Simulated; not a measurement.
# AlNH4 (triplet): CAM-B3LYP, wB97M-V, B2PLYP, RPA-PBE over vertical spin and charge gaps and displaced geometries, cc-pVDZ, part 2 of 3

Gaussian basis; cc-pVDZ, all electrons in the functionals, frozen cores in the correlation of double hybrids and RPA. The steps go on from the part before.

**10. wB97M-V, displaced geometry v1**

Input file in.yaml:

```yaml
crystal:
  periodic: [false, false, false]
  atoms:
    - {symbol: Al, position_ang: [0.003413, 0.004942, 0.726314]}
    - {symbol: N, position_ang: [0.002580, -0.011200, -1.188211]}
    - {symbol: H, position_ang: [0.050544, -1.683068, 0.345617]}
    - {symbol: H, position_ang: [-0.052233, 1.716474, 0.375420]}
    - {symbol: H, position_ang: [-0.920952, 0.001475, -1.844559]}
    - {symbol: H, position_ang: [0.795428, -0.011544, -1.807376]}
basis:
  gaussian: {orbitals: cc-pVDZ}
magnetization: {spin_polarized: true, initial_magnetization: 2}
hamiltonian: {xc: {name: wB97M-V}}
output: {forces: true, orbitals: {seedname: orbitals}}
```

Command:

```bash
$ dft run in.yaml --threads 1 --pin off --events-out ev --progress --plain --max-ram 2393MiB
```

Output:

```text
Functional definition: wB97M-V
  name "wB97M-V"
  cite "Mardirossian & Head-Gordon, J. Chem. Phys. 144, 214110 (2016) doi:10.1063/1.4952647"
  cite "Becke, J. Chem. Phys. 107, 8554 (1997) doi:10.1063/1.475007"
  cite "Vydrov & Van Voorhis, J. Chem. Phys. 133, 244103 (2010) doi:10.1063/1.3521275"
  # Of w^i u^j: cxij and so on, Table III.
  parameter omega = 0.3/bohr
  parameter cx = 0.15
  parameter cx01 = 1.007
  parameter cx10 = 0.259
  parameter css00 = 0.443
  parameter css04 = -1.437
  parameter css10 = -4.535
  parameter css20 = -3.390
  parameter css43 = 4.278
  parameter cos00 = 1.000
  parameter cos10 = 1.358
  parameter cos20 = 2.924
  parameter cos21 = -8.812
  parameter cos60 = -1.390
  parameter cos61 = 9.142
  parameter b = 6.0
  parameter c = 0.01
  gx(w, u) = 1 - cx + cx01*u + cx10*w
  gss(w, u) = css00 + css04*u^4 + css10*w + css20*w^2 + css43*w^4*u^3
  gos(w, u) = cos00 + cos10*w + (cos20 + cos21*u)*w^2 + (cos60 + cos61*u)*w^6
  exchange = spin_sum(e_x_unif_sr(omega)*gx(b97_w, b97_u_x)) + cx*exact_x_sr(omega) + exact_x_lr(omega)
  correlation = spin_sum(e_c_pw_mod_same_spin*gss(b97_w, b97_u_same))
      + integral(e_c_pw_mod_opposite_spin*gos(b97_w_opposite, b97_u_opposite)) + vv10(b, c)
489 factors; integrals over basis functions are off by at most 1.4e-3 eV
176 factors; integrals over basis functions are off by at most 9.8e-6 eV
mean field evaluation 1: about -8143.4728 eV, gradient 2.4e1 eV
mean field evaluation 2: about -8143.4331 eV, gradient 2.5e1 eV
mean field evaluation 4: about -8146.0814 eV, gradient 6.2e-1 eV
mean field evaluation 8: about -8146.1433 eV, gradient 4.4e-2 eV
mean field evaluation 16: about -8146.1434 eV, gradient 2.7e-4 eV
mean field -8146.14341516 eV, -299.3652488526 hartree, gradient 3.6e-5 eV, S^2 2.010028; 2 other end points of the search recorded, 0 dependent functions left out
the calculation of the forces begins
reference -8146.14345717 eV, -299.3652503965 hartree; 13, 11 occupied and 39, 41 virtual orbitals, 489 factors
Total energy: -8146.14345717 eV, -299.3652503965 hartree
Atom 0 at     0.003413     0.004942     0.726314 Å, force    -0.027330     0.139849     0.652697 eV/Å
Atom 1 at     0.002580    -0.011200    -1.188211 Å, force    -3.388885     0.144699    -1.877448 eV/Å
Atom 2 at     0.050544    -1.683068     0.345617 Å, force     0.008234    -0.331642    -0.020628 eV/Å
Atom 3 at    -0.052233     1.716474     0.375420 Å, force    -0.003459     0.139830    -0.018406 eV/Å
Atom 4 at    -0.920952     0.001475    -1.844559 Å, force     2.688056    -0.064449     1.899255 eV/Å
Atom 5 at     0.795428    -0.011544    -1.807376 Å, force     0.723384    -0.028287    -0.635470 eV/Å
Dipole moment:    -0.018198    -0.008845    -0.736699 e Å
```

Wall time 12 s (1 thread of Arm Neoverse V1, shared host).

From the report: ⟨S²⟩ of the determinant 2.010 (pure triplet: 2.00).

From charge 0, triplet: +0.204 eV.

**11. wB97M-V, displaced geometry v2**

Input file in.yaml:

```yaml
crystal:
  periodic: [false, false, false]
  atoms:
    - {symbol: Al, position_ang: [0.055243, 0.003664, 0.717604]}
    - {symbol: N, position_ang: [-0.109632, 0.012038, -1.174174]}
    - {symbol: H, position_ang: [-0.033011, -1.751564, 0.394087]}
    - {symbol: H, position_ang: [0.050097, 1.655522, 0.412301]}
    - {symbol: H, position_ang: [-0.879296, -0.094789, -1.859072]}
    - {symbol: H, position_ang: [0.906904, -0.074526, -1.840106]}
basis:
  gaussian: {orbitals: cc-pVDZ}
magnetization: {spin_polarized: true, initial_magnetization: 2}
hamiltonian: {xc: {name: wB97M-V}}
output: {forces: true, orbitals: {seedname: orbitals}}
```

The command is unchanged.

Output:

```text
Functional definition: wB97M-V
  name "wB97M-V"
  cite "Mardirossian & Head-Gordon, J. Chem. Phys. 144, 214110 (2016) doi:10.1063/1.4952647"
  cite "Becke, J. Chem. Phys. 107, 8554 (1997) doi:10.1063/1.475007"
  cite "Vydrov & Van Voorhis, J. Chem. Phys. 133, 244103 (2010) doi:10.1063/1.3521275"
  # Of w^i u^j: cxij and so on, Table III.
  parameter omega = 0.3/bohr
  parameter cx = 0.15
  parameter cx01 = 1.007
  parameter cx10 = 0.259
  parameter css00 = 0.443
  parameter css04 = -1.437
  parameter css10 = -4.535
  parameter css20 = -3.390
  parameter css43 = 4.278
  parameter cos00 = 1.000
  parameter cos10 = 1.358
  parameter cos20 = 2.924
  parameter cos21 = -8.812
  parameter cos60 = -1.390
  parameter cos61 = 9.142
  parameter b = 6.0
  parameter c = 0.01
  gx(w, u) = 1 - cx + cx01*u + cx10*w
  gss(w, u) = css00 + css04*u^4 + css10*w + css20*w^2 + css43*w^4*u^3
  gos(w, u) = cos00 + cos10*w + (cos20 + cos21*u)*w^2 + (cos60 + cos61*u)*w^6
  exchange = spin_sum(e_x_unif_sr(omega)*gx(b97_w, b97_u_x)) + cx*exact_x_sr(omega) + exact_x_lr(omega)
  correlation = spin_sum(e_c_pw_mod_same_spin*gss(b97_w, b97_u_same))
      + integral(e_c_pw_mod_opposite_spin*gos(b97_w_opposite, b97_u_opposite)) + vv10(b, c)
490 factors; integrals over basis functions are off by at most 1.2e-3 eV
176 factors; integrals over basis functions are off by at most 1.1e-5 eV
mean field evaluation 1: about -8143.3638 eV, gradient 2.3e1 eV
mean field evaluation 2: about -8143.2685 eV, gradient 2.4e1 eV
mean field evaluation 4: about -8145.7298 eV, gradient 5.8e-1 eV
mean field evaluation 8: about -8145.7858 eV, gradient 4.9e-2 eV
mean field evaluation 16: about -8145.7860 eV, gradient 1.4e-3 eV
mean field -8145.78598358 eV, -299.3521134846 hartree, gradient 4.5e-5 eV, S^2 2.010982; 2 other end points of the search recorded, 0 dependent functions left out
the calculation of the forces begins
reference -8145.78602582 eV, -299.3521150368 hartree; 13, 11 occupied and 39, 41 virtual orbitals, 490 factors
Total energy: -8145.78602582 eV, -299.3521150368 hartree
Atom 0 at     0.055243     0.003664     0.717604 Å, force     0.170056    -0.198552     0.946732 eV/Å
Atom 1 at    -0.109632     0.012038    -1.174174 Å, force     3.481448    -0.698009    -3.466148 eV/Å
Atom 2 at    -0.033011    -1.751564     0.394087 Å, force    -0.086893    -0.031152    -0.223814 eV/Å
Atom 3 at     0.050097     1.655522     0.412301 Å, force    -0.059151     0.549089     0.028761 eV/Å
Atom 4 at    -0.879296    -0.094789    -1.859072 Å, force     0.273269     0.047560     0.269893 eV/Å
Atom 5 at     0.906904    -0.074526    -1.840106 Å, force    -3.778729     0.331065     2.444576 eV/Å
Dipole moment:    -0.042314    -0.036353    -0.761306 e Å
```

Run time: 13 s. Hardware: 1 thread of Arm Neoverse V1, shared host.

From the report: ⟨S²⟩ of the determinant 2.011 (pure triplet: 2.00).

From charge 0, triplet: +0.562 eV.

**12. B2PLYP, charge 0, triplet**

Input file in.yaml:

```yaml
crystal:
  periodic: [false, false, false]
  atoms:
    - {symbol: Al, position_ang: [0.000000, 0.000000, 0.718558]}
    - {symbol: N, position_ang: [0.000000, 0.000000, -1.184814]}
    - {symbol: H, position_ang: [0.000000, -1.731178, 0.391627]}
    - {symbol: H, position_ang: [0.000000, 1.731178, 0.391627]}
    - {symbol: H, position_ang: [-0.826335, 0.000000, -1.776862]}
    - {symbol: H, position_ang: [0.826335, 0.000000, -1.776862]}
basis:
  gaussian: {orbitals: cc-pVDZ}
magnetization: {spin_polarized: true, initial_magnetization: 2}
hamiltonian: {xc: {name: B2PLYP}}
correlation: {electrons: outside_noble_gas}
```

The command is unchanged.

Output (excerpt; [...] marks lines left out):

```text
Functional definition: B2PLYP
  name "B2PLYP"
  cite "Grimme, J. Chem. Phys. 124, 034108 (2006) doi:10.1063/1.2148954"
  cite "Becke, Phys. Rev. A 38, 3098 (1988) doi:10.1103/PhysRevA.38.3098"
  cite "Lee, Yang & Parr, Phys. Rev. B 37, 785 (1988) doi:10.1103/PhysRevB.37.785"
[...]
490 factors; integrals over basis functions are off by at most 1.1e-3 eV
[...]
mean field -8140.83671274 eV, -299.1702311358 hartree, gradient 3.4e-6 eV, S^2 2.023658; 2 other end points of the search recorded, 0 dependent functions left out
6 core orbitals not correlated: weight in the atoms' cores, before any rotation towards them, 1.000 or more for the frozen orbitals, at most 0.000 for the correlated occupied ones
reference -8140.83684801 eV, -299.1702361068 hartree; 7, 5 occupied and 39, 41 virtual orbitals, 490 factors
second order -7.58570459 eV of doubles, -0.00000000 eV of singles
Total energy: -8142.88498824 eV, -299.2455038723 hartree
```

It took 2.7 s on 1 thread of Arm Neoverse V1, shared host.

From the report: ⟨S²⟩ of the determinant 2.024 (pure triplet: 2.00).

**13. B2PLYP, charge 0, singlet**

in.yaml, as its differences from that of step 12:

```diff
@@ -11,3 +11,3 @@
   gaussian: {orbitals: cc-pVDZ}
-magnetization: {spin_polarized: true, initial_magnetization: 2}
+magnetization: {spin_polarized: true, initial_magnetization: 0}
 hamiltonian: {xc: {name: B2PLYP}}
```

Launched as before.

Output (excerpt; [...] marks lines left out):

```text
Functional definition: B2PLYP
  name "B2PLYP"
  cite "Grimme, J. Chem. Phys. 124, 034108 (2006) doi:10.1063/1.2148954"
  cite "Becke, Phys. Rev. A 38, 3098 (1988) doi:10.1103/PhysRevA.38.3098"
  cite "Lee, Yang & Parr, Phys. Rev. B 37, 785 (1988) doi:10.1103/PhysRevB.37.785"
[...]
490 factors; integrals over basis functions are off by at most 1.1e-3 eV
[...]
mean field -8141.56067802 eV, -299.1968363690 hartree, gradient 1.3e-6 eV, S^2 0.025611; 4 other end points of the search recorded, 0 dependent functions left out
6 core orbitals not correlated: weight in the atoms' cores, before any rotation towards them, 1.000 or more for the frozen orbitals, at most 0.000 for the correlated occupied ones
reference -8141.56082022 eV, -299.1968415950 hartree; 6, 6 occupied and 40, 40 virtual orbitals, 490 factors
second order -8.51001294 eV of doubles, -0.00000000 eV of singles
Total energy: -8143.85852371 eV, -299.2812806409 hartree
```

Wall time 8 s (1 thread of Arm Neoverse V1, shared host).

From the report: ⟨S²⟩ of the determinant 0.026 (pure singlet: 0.00).

From charge 0, triplet: -0.974 eV.

**14. B2PLYP, charge 0, quintet**

in.yaml, as its differences from that of step 13:

```diff
@@ -11,3 +11,3 @@
   gaussian: {orbitals: cc-pVDZ}
-magnetization: {spin_polarized: true, initial_magnetization: 0}
+magnetization: {spin_polarized: true, initial_magnetization: 4}
 hamiltonian: {xc: {name: B2PLYP}}
```

The command is unchanged.

Output (excerpt; [...] marks lines left out):

```text
Functional definition: B2PLYP
  name "B2PLYP"
  cite "Grimme, J. Chem. Phys. 124, 034108 (2006) doi:10.1063/1.2148954"
  cite "Becke, Phys. Rev. A 38, 3098 (1988) doi:10.1103/PhysRevA.38.3098"
  cite "Lee, Yang & Parr, Phys. Rev. B 37, 785 (1988) doi:10.1103/PhysRevB.37.785"
[...]
490 factors; integrals over basis functions are off by at most 1.1e-3 eV
[...]
mean field -8136.93664920 eV, -299.0269064442 hartree, gradient 2.8e-6 eV, S^2 6.023640; 2 other end points of the search recorded, 0 dependent functions left out
6 core orbitals not correlated: weight in the atoms' cores, before any rotation towards them, 1.000 or more for the frozen orbitals, at most 0.000 for the correlated occupied ones
reference -8136.93678910 eV, -299.0269115855 hartree; 8, 4 occupied and 38, 42 virtual orbitals, 490 factors
second order -7.47857189 eV of doubles, -0.00000000 eV of singles
Total energy: -8138.95600351 eV, -299.1011163463 hartree
```

Wall time 3.5 s (1 thread of Arm Neoverse V1, shared host).

From the report: ⟨S²⟩ of the determinant 6.024 (pure quintet: 6.00).

From charge 0, triplet: +3.929 eV.

**15. B2PLYP, charge 1, doublet**

in.yaml, as its differences from that of step 14:

```diff
@@ -11,3 +11,4 @@
   gaussian: {orbitals: cc-pVDZ}
-magnetization: {spin_polarized: true, initial_magnetization: 4}
+total_charge: 1
+magnetization: {spin_polarized: true, initial_magnetization: 1}
 hamiltonian: {xc: {name: B2PLYP}}
```

Same command.

Output (excerpt; [...] marks lines left out):

```text
Functional definition: B2PLYP
  name "B2PLYP"
  cite "Grimme, J. Chem. Phys. 124, 034108 (2006) doi:10.1063/1.2148954"
  cite "Becke, Phys. Rev. A 38, 3098 (1988) doi:10.1103/PhysRevA.38.3098"
  cite "Lee, Yang & Parr, Phys. Rev. B 37, 785 (1988) doi:10.1103/PhysRevB.37.785"
[...]
490 factors; integrals over basis functions are off by at most 1.1e-3 eV
[...]
mean field -8135.07893658 eV, -298.9586367648 hartree, gradient 1.3e-6 eV, S^2 0.762231; 0 other end points of the search recorded, 0 dependent functions left out
6 core orbitals not correlated: weight in the atoms' cores, before any rotation towards them, 1.000 or more for the frozen orbitals, at most 0.000 for the correlated occupied ones
reference -8135.07907575 eV, -298.9586418792 hartree; 6, 5 occupied and 40, 41 virtual orbitals, 490 factors
second order -7.12261792 eV of doubles, -0.00000000 eV of singles
Total energy: -8137.00218259 eV, -299.0293147519 hartree
```

Run time: 2.9 s. Hardware: 1 thread of Arm Neoverse V1, shared host.

From the report: ⟨S²⟩ of the determinant 0.762 (pure doublet: 0.75).

From charge 0, triplet: +5.883 eV.

**16. B2PLYP, charge 1, quartet**

in.yaml, as its differences from that of step 15:

```diff
@@ -12,3 +12,3 @@
 total_charge: 1
-magnetization: {spin_polarized: true, initial_magnetization: 1}
+magnetization: {spin_polarized: true, initial_magnetization: 3}
 hamiltonian: {xc: {name: B2PLYP}}
```

Same command.

Output (excerpt; [...] marks lines left out):

```text
Functional definition: B2PLYP
  name "B2PLYP"
  cite "Grimme, J. Chem. Phys. 124, 034108 (2006) doi:10.1063/1.2148954"
  cite "Becke, Phys. Rev. A 38, 3098 (1988) doi:10.1103/PhysRevA.38.3098"
  cite "Lee, Yang & Parr, Phys. Rev. B 37, 785 (1988) doi:10.1103/PhysRevB.37.785"
[...]
490 factors; integrals over basis functions are off by at most 1.1e-3 eV
[...]
mean field -8131.39924199 eV, -298.8234104828 hartree, gradient 8.7e-6 eV, S^2 3.782077; 5 other end points of the search recorded, 0 dependent functions left out
6 core orbitals not correlated: weight in the atoms' cores, before any rotation towards them, 1.000 or more for the frozen orbitals, at most 0.000 for the correlated occupied ones
reference -8131.39938250 eV, -298.8234156465 hartree; 7, 4 occupied and 39, 42 virtual orbitals, 490 factors
second order -7.02666716 eV of doubles, -0.00000000 eV of singles
Total energy: -8133.29658263 eV, -298.8931364654 hartree
```

It took 7.5 s on 1 thread of Arm Neoverse V1, shared host.

From the report: ⟨S²⟩ of the determinant 3.782 (pure quartet: 3.75).

From charge 0, triplet: +9.588 eV.

(Part 2 of 3 ends here.)
